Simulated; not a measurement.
Question: Rb (bcc (W type), Im-3m) is relaxed with DFT-r²SCAN+D4 with PAW potentials. What lattice parameters of the conventional cell result?

Answer: a = 5.723 Å.

Measured, for comparison: a (Å) 5.576 [static lattice; 0 K; as given in Gábor I. Csonka, John P. Perdew, Adrienn Ruzsinszky et al., Physical Review B (2009), arXiv:0903.4037] against 5.723. The calculation is for a static lattice.

Symmetry was held in the r²SCAN+D4 relaxation. The pairwise dispersion correction was not fitted to metals.

Potentials: the earlier of the program's two PAW sets. The files were generated under PBE; for other functionals the program regenerates the frozen cores, and for LDA and PBEsol the local potential too.
